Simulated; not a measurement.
**Al₂H (doublet): correlated methods under varied settings at distance Al1–H3 = 1.478 Å**

What do other methods and options give for Al₂H (doublet) at this geometry, and how long do they take?

The runs use an electronic-structure code, Gaussian basis; the settings change from run to run.

15 further runs of the same task are left out: 13 that didn't finish, 2 set aside as unsound or not needed.

## (1) What is computed

The geometry derives from a PBE0/def2-TZVP stationary point (not a proven minimum). One bond is set to the value named and the two fragments are kept rigid.

3 atoms, charge 0, spin multiplicity 2.

Atoms are counted from 1 here; the program's logs count them from 0.

Bond lengths: Al1–Al2 2.677 Å, Al1–H3 1.478 Å. Angles: Al2–Al1–H3 180.0°.

## (2) CCSD(T) on UHF/STO-3G

The input, in.yaml:

```yaml
crystal:
  periodic: [false, false, false]
  atoms:
    - {symbol: Al, position_ang: [0.000000, 0.000000, 0.399646]}
    - {symbol: Al, position_ang: [0.000000, 0.000000, -2.277292]}
    - {symbol: H, position_ang: [0.000000, 0.000000, 1.877646]}
basis:
  gaussian: {orbitals: STO-3G}
magnetization: {spin_polarized: true, initial_magnetization: 1}
correlation: {method: ccsd_t, electrons: outside_noble_gas, diis_vectors: 12}
```

Run with:

```console
> dft run in.yaml --threads 1 --pin off --events-out ev --progress --plain --max-ram 2393MiB
```

The log of the run, cut to the lines that bear on the results:

```text
Functional definition: HF
  name "HF"
  cite "Fock, Z. Phys. 61, 126 (1930) doi:10.1007/BF01340294"
  parent pbe
[...]
196 factors; integrals over basis functions are off by at most 1.1e-4 eV
[...]
mean field -13017.15906830 eV, -478.3717724129 hartree, gradient 3.7e-6 eV, S^2 0.751015; 6 other end points of the search recorded, 0 dependent functions left out
10 core orbitals not correlated: weight in the atoms' cores, before any rotation towards them, 0.999 or more for the frozen orbitals, at most 0.000 for the correlated occupied ones
reference -13017.15906830 eV, -478.3717724129 hartree; 4, 3 occupied and 5, 6 virtual orbitals, 196 factors
second order -1.20866853 eV of doubles, -0.00000000 eV of singles
cycle   1  -1.64860808 eV  change   -4.4e-1 eV  update   8.7e-2
[...]
cycle  15  -2.13611483 eV  change   -2.1e-6 eV  update   5.8e-7
perturbative correction -0.04452304 eV, -0.0016361915 hartree
Total energy: -13019.33970617 eV, -478.4519093764 hartree
```

Wall time 0.45 s (1 thread of Intel Xeon Platinum 8488C, shared host).

From the report: ⟨S²⟩ of the determinant 0.751 (pure doublet: 0.75); correlation -2.1806 eV; T1 0.085; largest double amplitude 0.16.

## (3) CCSD(T) on ROHF/STO-3G

The input, in.yaml:

```yaml
crystal:
  periodic: [false, false, false]
  atoms:
    - {symbol: Al, position_ang: [0.000000, 0.000000, 0.399646]}
    - {symbol: Al, position_ang: [0.000000, 0.000000, -2.277292]}
    - {symbol: H, position_ang: [0.000000, 0.000000, 1.877646]}
basis:
  gaussian: {orbitals: STO-3G}
magnetization: {spin_polarized: false, initial_magnetization: 1}
hamiltonian: {pseudopotentials: {relativity: none}}
correlation: {method: ccsd_t, electrons: all}
scf: {lower_state_search: off}
```

Same command.

The log of the run, cut to the lines that bear on the results:

```text
Functional definition: HF
  name "HF"
  cite "Fock, Z. Phys. 61, 126 (1930) doi:10.1007/BF01340294"
  parent pbe
[...]
196 factors; integrals over basis functions are off by at most 1.1e-4 eV
[...]
mean field -13017.15394640 eV, -478.3715841865 hartree, gradient 5.1e-6 eV, S^2 0.750000; 0 other end points of the search recorded, 0 dependent functions left out
reference -13017.15394640 eV, -478.3715841865 hartree; 14, 13 occupied and 5, 6 virtual orbitals, 196 factors
second order -1.57016686 eV of doubles, -0.00269667 eV of singles
cycle   1  -1.99027509 eV  change   -4.2e-1 eV  update   8.8e-2
[...]
cycle  12  -2.47397690 eV  change   -1.1e-5 eV  update   1.0e-5
perturbative correction -0.06494304 eV, -0.0023866126 hartree
Total energy: -13019.69286634 eV, -478.4648877733 hartree
Checks for a lower state left out: stability, starts, cluster_reference, orbital_swaps, neighbouring_geometries, increment
```

It took 0.27 s on 1 thread of Intel Xeon Platinum 8488C, shared host.

From the report: correlation -2.5389 eV; T1 0.044; largest double amplitude 0.16.

## (4) NEVPT4(SD)(5,3)/cc-pVDZ

The input, in.yaml:

```yaml
crystal:
  periodic: [false, false, false]
  atoms:
    - {symbol: Al, position_ang: [0.000000, 0.000000, 0.399646]}
    - {symbol: Al, position_ang: [0.000000, 0.000000, -2.277292]}
    - {symbol: H, position_ang: [0.000000, 0.000000, 1.877646]}
basis:
  gaussian: {orbitals: cc-pVDZ}
magnetization: {spin_polarized: false, initial_magnetization: 1}
correlation: {method: fic_nevpt4_sd, electrons: outside_noble_gas, active_space: {window: {electrons: 5, orbitals: 3}}}
scf: {lower_state_search: light}
```

The command is unchanged.

The log of the run, cut to the lines that bear on the results:

```text
Functional definition: HF
  name "HF"
  cite "Fock, Z. Phys. 61, 126 (1930) doi:10.1007/BF01340294"
  parent pbe
[...]
406 factors; integrals over basis functions are off by at most 1.2e-3 eV
[...]
mean field -13179.51489750 eV, -484.3382390871 hartree, gradient 7.9e-6 eV, S^2 0.750000; 4 other end points of the search recorded, 0 dependent functions left out
reference -13179.51489750 eV, -484.3382390871 hartree; 14, 13 occupied and 27, 28 virtual orbitals, 406 factors
state -13179.51489750 eV, -484.3382390871 hartree
state -13179.51489750 eV, -484.3382390871 hartree; corrected -13182.94475416 eV, -484.4642839944 hartree
WARN: 2 active orbitals are nearly empty or full. The corrections depend on them more than the energy does, and are more stable in an active space without them
Total energy: -13182.94475416 eV, -484.4642839944 hartree
```

Run time: 0.75 s. Hardware: 1 thread of Intel Xeon Platinum 8488C, shared host.

From the report: 1 determinant; active occupations 2.00, 2.00, 1.00. The report marks this result as in doubt.

## (5) MRCISD+Q(relaxed)(3,3)/cc-pVDZ

Edit in.yaml of step 4 so:

```diff
@@ -9,3 +9,2 @@
 magnetization: {spin_polarized: false, initial_magnetization: 1}
-correlation: {method: fic_nevpt4_sd, electrons: outside_noble_gas, active_space: {window: {electrons: 5, orbitals: 3}}}
-scf: {lower_state_search: light}
+correlation: {method: fic_mrcisd_q_relaxed, electrons: outside_noble_gas, active_space: {window: {electrons: 3, orbitals: 3}, states: [{multiplicity: 2, weights: [1, 0.5, 1, 1]}, {multiplicity: 4, weights: [1]}]}}
```

Launched as before.

The log of the run, cut to the lines that bear on the results:

```text
Functional definition: HF
  name "HF"
  cite "Fock, Z. Phys. 61, 126 (1930) doi:10.1007/BF01340294"
  parent pbe
[...]
743 factors; integrals over basis functions are off by at most 1.9e-7 eV
[...]
mean field -13179.51492062 eV, -484.3382399368 hartree, gradient 9.2e-6 eV, S^2 0.750000; 4 other end points of the search recorded, 0 dependent functions left out
reference -13179.51492062 eV, -484.3382399368 hartree; 14, 13 occupied and 27, 28 virtual orbitals, 743 factors
state -13179.50925388 eV, -484.3380316879 hartree
state -13179.48444270 eV, -484.3371198938 hartree
state -13177.79837315 eV, -484.2751579807 hartree
state -13177.79626188 eV, -484.2750803931 hartree
contracted CI cycle   1: correlation 0.00000000 eV, 0.0000000000 hartree, residual 1.07e1 eV
contracted CI cycle   2: correlation -3.14159533 eV, -0.1154514988 hartree, residual 1.97e0 eV
[...]
contracted CI cycle   3: correlation -3.10895043 eV, -0.1142518211 hartree, residual 5.23e-1 eV
contracted CI cycle   4: correlation -3.11974390 eV, -0.1146484736 hartree, residual 2.00e-1 eV
contracted CI cycle   5: correlation -3.12135305 eV, -0.1147076089 hartree, residual 8.69e-2 eV
contracted CI cycle   6: correlation -3.12167272 eV, -0.1147193565 hartree, residual 3.77e-2 eV
contracted CI cycle   7: correlation -3.12172824 eV, -0.1147213967 hartree, residual 1.55e-2 eV
contracted CI cycle   8: correlation -3.12173667 eV, -0.1147217065 hartree, residual 6.60e-3 eV
contracted CI cycle   9: correlation -3.12173817 eV, -0.1147217618 hartree, residual 2.73e-3 eV
contracted CI cycle  10: correlation -3.12173843 eV, -0.1147217712 hartree, residual 1.03e-3 eV
contracted CI cycle  11: correlation -3.12173847 eV, -0.1147217727 hartree, residual 4.59e-4 eV
state -13178.91359076 eV, -484.3161414718 hartree; corrected -13182.42170071 eV, -484.4450621348 hartree
Total energy: -13182.37167726 eV, -484.4432238069 hartree
```

It took 1.4 s on 1 thread of Intel Xeon Platinum 8488C, shared host.

From the report: 2 determinants; active occupations (of the averaged states) 1.32, 0.89, 0.79.

## (6) MRCISD+Q(relaxed)(1,3)/def2-SVP

The input, in.yaml:

```yaml
crystal:
  periodic: [false, false, false]
  atoms:
    - {symbol: Al, position_ang: [0.000000, 0.000000, 0.399646]}
    - {symbol: Al, position_ang: [0.000000, 0.000000, -2.277292]}
    - {symbol: H, position_ang: [0.000000, 0.000000, 1.877646]}
basis:
  gaussian: {orbitals: def2-SVP}
magnetization: {spin_polarized: false, initial_magnetization: 1}
correlation: {method: fic_mrcisd_q_relaxed, electrons: outside_noble_gas, active_space: {window: {electrons: 1, orbitals: 3}}}
scf: {lower_state_search: light}
```

Launched as before.

The log of the run, cut to the lines that bear on the results:

```text
Functional definition: HF
  name "HF"
  cite "Fock, Z. Phys. 61, 126 (1930) doi:10.1007/BF01340294"
  parent pbe
[...]
369 factors; integrals over basis functions are off by at most 1.3e-3 eV
[...]
mean field -13175.04211843 eV, -484.1738674881 hartree, gradient 8.4e-6 eV, S^2 0.750000; 4 other end points of the search recorded, 0 dependent functions left out
reference -13175.04211843 eV, -484.1738674881 hartree; 14, 13 occupied and 27, 28 virtual orbitals, 369 factors
state -13175.04211843 eV, -484.1738674881 hartree
contracted CI cycle   1: correlation 0.00000000 eV, 0.0000000000 hartree, residual 1.09e1 eV
contracted CI cycle   2: correlation -3.01405959 eV, -0.1107646468 hartree, residual 1.83e0 eV
contracted CI cycle   3: correlation -3.13654192 eV, -0.1152657894 hartree, residual 6.04e-1 eV
contracted CI cycle   4: correlation -3.14983059 eV, -0.1157541390 hartree, residual 2.26e-1 eV
contracted CI cycle   5: correlation -3.15167948 eV, -0.1158220847 hartree, residual 8.33e-2 eV
contracted CI cycle   6: correlation -3.15197933 eV, -0.1158331040 hartree, residual 4.33e-2 eV
contracted CI cycle   7: correlation -3.15206280 eV, -0.1158361715 hartree, residual 2.27e-2 eV
contracted CI cycle   8: correlation -3.15208018 eV, -0.1158368100 hartree, residual 8.63e-3 eV
contracted CI cycle   9: correlation -3.15208214 eV, -0.1158368819 hartree, residual 3.03e-3 eV
contracted CI cycle  10: correlation -3.15208240 eV, -0.1158368915 hartree, residual 1.13e-3 eV
contracted CI cycle  11: correlation -3.15208244 eV, -0.1158368930 hartree, residual 4.12e-4 eV
state -13175.04211843 eV, -484.1738674881 hartree; corrected -13178.57594850 eV, -484.3037333479 hartree
WARN: 2 active orbitals are nearly empty or full. The corrections depend on them more than the energy does, and are more stable in an active space without them
Total energy: -13178.57594850 eV, -484.3037333479 hartree
```

Run time: 0.57 s. Hardware: 1 thread of Intel Xeon Platinum 8488C, shared host.

From the report: 2 determinants; active occupations 1.00, 0.00, 0.00. The report marks this result as in doubt.

## (7) CCSD(T)/cc-pVDZ

The input, in.yaml:

```yaml
crystal:
  periodic: [false, false, false]
  atoms:
    - {symbol: Al, position_ang: [0.000000, 0.000000, 0.399646]}
    - {symbol: Al, position_ang: [0.000000, 0.000000, -2.277292]}
    - {symbol: H, position_ang: [0.000000, 0.000000, 1.877646]}
basis:
  gaussian: {orbitals: cc-pVDZ}
magnetization: {spin_polarized: false, initial_magnetization: 1}
hamiltonian: {xc: {name: r2SCAN}}
correlation: {method: ccsd_t, electrons: all}
scf: {lower_state_search: full}
output: {forces: true}
```

Launched as before.

The log of the run, cut to the lines that bear on the results:

```text
Functional definition: r2SCAN
  name "r2SCAN"
  cite "Furness, Kaplan, Ning, Perdew & Sun, J. Phys. Chem. Lett. 11, 8208 (2020) doi:10.1021/acs.jpclett.0c02405"
  cite "Furness, Kaplan, Ning, Perdew & Sun, J. Phys. Chem. Lett. 11, 9248 (2020) doi:10.1021/acs.jpclett.0c03077"
  parent r2scan
[...]
406 factors; integrals over basis functions are off by at most 1.2e-3 eV
[...]
mean field -13205.72938089 eV, -485.3016035827 hartree, gradient 1.2e-6 eV, S^2 0.750000; 14 other end points of the search recorded, 0 dependent functions left out
[...]
reference -13179.28719225 eV, -484.3298710737 hartree; 14, 13 occupied and 27, 28 virtual orbitals, 406 factors
second order -3.04287893 eV of doubles, -0.20098886 eV of singles
cycle   1  -3.75378385 eV  change   -5.1e-1 eV  update   7.6e-2
[...]
cycle  14  -4.00393976 eV  change    7.3e-7 eV  update   5.9e-7
perturbative correction -0.14206324 eV, -0.0052207276 hartree
[...]
Total energy: -13183.43319525 eV, -484.4822338734 hartree
Atom 0 at     0.000000     0.000000     0.399646 Å, force    -0.000000    -0.000000    -2.105479 eV/Å
Atom 1 at     0.000000     0.000000    -2.277292 Å, force    -0.000000     0.000000    -0.098531 eV/Å
Atom 2 at     0.000000     0.000000     1.877646 Å, force     0.000000     0.000000     2.204010 eV/Å
Dipole moment:     0.000000     0.000000     0.108408 e Å
```

Wall time 13 s (1 thread of Intel Xeon Platinum 8488C, shared host).

From the report: correlation -4.1460 eV; T1 0.012; largest double amplitude 0.07. The orbitals are Kohn-Sham ones, so correlation energy and T1 don't compare with those on Hartree-Fock orbitals.

## (8) All runs side by side

Where basis and cores are those of an earlier UCCSDT(Q)/cc-pVDZ run (-13183.2192 eV), and the state is the same kind, the miss against it is given. † marks a result that the program doubts.

| level | correlated | functions | energy (eV) | from UCCSDT(Q) (meV) | time |
| --- | --- | --- | --- | --- | --- |
| CCSD(T) on UHF/STO-3G | outside noble gas | 19 | -13019.3397 |  | 0.45 s |
| CCSD(T) on ROHF/STO-3G | all | 19 | -13019.6929 |  | 0.27 s |
| NEVPT4(SD)(5,3)/cc-pVDZ † | outside noble gas | 41 | -13182.9448 | 274.4 | 0.75 s |
| MRCISD+Q(relaxed)(3,3)/cc-pVDZ (mean of several states) | outside noble gas | 41 | -13182.3717 |  | 1.4 s |
| MRCISD+Q(relaxed)(1,3)/def2-SVP † | outside noble gas | 41 | -13178.5759 |  | 0.57 s |
| CCSD(T)/cc-pVDZ (on r2SCAN orbitals) | all | 41 | -13183.4332 |  | 13 s |

## (9) Summary of results

```
quantity                                       value
    runs                                           6
quickest              CCSD(T) on ROHF/STO-3G, 0.27 s
 slowest  CCSD(T)/cc-pVDZ (on r2SCAN orbitals), 13 s
```

Total energies in different bases, with other cores or another treatment of relativity can't be set against each other. CCSD(T)/cc-pVDZ (on r2SCAN orbitals) took 48 times as long as CCSD(T) on ROHF/STO-3G; the jobs differ in more than the method.
